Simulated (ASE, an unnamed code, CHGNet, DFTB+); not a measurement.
## How well does each level of theory give the cohesive energy of fcc Ag?

Reference value: 2.97 ± 0.008 eV/atom (measured, from 0 K enthalpies of formation; zero-point vibration energy (9/8 kB θD) added; as tabulated in Csonka et al. (2009), arXiv:0903.4037).

Task: What do EMT, GFN1-xTB as cut by DFTB+, CHGNet 0.3.0, LDA, PBE, r²SCAN+rVV10, PBE0 give, and how far is each from the reference?

Result: 
```
level (code)              value (eV/atom)  cell (Å³/atom)  error (eV/atom)
------------------------  ---------------  --------------  ---------------
EMT (ASE)                            2.96           16.77            -0.01
GFN1-xTB as cut by DFTB+             3.42           18.55            +0.45
CHGNet 0.3.0                         2.28           17.99            -0.69
LDA (unnamed code)                         3.64           16.01            +0.67
PBE (unnamed code)                         2.53           17.83            -0.44
r²SCAN+rVV10 (unnamed code)                3.17           16.93            +0.20
PBE0 (unnamed code)                        2.38           17.70            -0.59
```

Leaving aside EMT (such potentials are often fitted to it), GFN1-xTB as cut by DFTB+ (doubt noted below), CHGNet 0.3.0 (doubt noted below): Closest of the ranked levels: r²SCAN+rVV10 (+0.20 eV/atom). Once the reference is moved by up to 0.03 eV/atom (a margin picked here for doubts on the reference and the settings) and values within 0.03 eV/atom count as equal, the farthest can be LDA (+0.67 eV/atom) or PBE0 (-0.59 eV/atom). Within 0.5 eV/atom: PBE, r²SCAN+rVV10.

GFN1-xTB as cut by DFTB+: the free atoms are run in the same model without spin. GFN1-xTB as cut by DFTB+: the method was fitted mainly to molecules. GFN1-xTB as cut by DFTB+: codes differ in how they cut the long-range tail of xTB's charge interaction in a crystal, so the value belongs to this code. CHGNet 0.3.0: free atoms can lie outside what these potentials were trained on. Each level is taken at its own relaxed cell. Cutoffs and k meshes differ between the levels. The unnamed code's density-functional and Hartree–Fock values are scalar-relativistic unless marked +SOC, with PAW data made under PBE.

Empirical potentials (EMT) are fitted to chosen data: where that held the value shown, agreement is built in, and what lay outside the fit can be far off. Machine-learned potentials (CHGNet 0.3.0) are trained on DFT data: a solid inside that data is no test of them.

Differences are worked out from the printed values.

The unnamed code is a program for electronic structure.
